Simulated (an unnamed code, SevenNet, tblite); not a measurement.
## Lattice constant a of 1T (CdI2-type) ZrSe2: levels of theory against measurement

Reference value: 3.77 Å (measured, temperature not stated, not corrected to a static lattice; as tabulated in Björkman (2014), arXiv:1406.2436).

```tsv
level (code)	value (Å)	difference (%)
GFN2-xTB (tblite)	4.180	+10.9
SevenNet-l3i5	3.802	+0.85
PBE (unnamed code)	3.798	+0.74
PBE-D4 (unnamed code)	3.751	-0.50
PBE0-D4 (unnamed code)	3.754	-0.42
```

Leaving aside GFN2-xTB (doubt noted below): The reference's temperature isn't stated, so close values are not ranked against it.

The reference isn't brought to a static lattice, while the calculations are for one, so the differences are not the levels' errors alone.  GFN2-xTB: the cell has another shape than the first-principles one, perhaps another minimum in the same group. GFN2-xTB: the method was fitted mainly to molecules. GFN2-xTB: the run uses a supercell at the zone centre in place of a k mesh. PBE: for a layered or molecular solid the relaxed cell lies over 5 % above the published volume, where the minimum can be shallow. PBE: the cell comes from a level without a dispersion term, which matters for the spacing of layers, chains or molecules. Cutoffs and k meshes differ between the levels. The unnamed code's density-functional and Hartree–Fock values are scalar-relativistic unless marked +SOC, with PAW data made under PBE.

Machine-learned potentials (SevenNet-l3i5) are trained on DFT data: a solid inside that data is no test of them.

Differences are worked out from the printed values.

The unnamed code is a quantum-chemistry and plane-wave program.
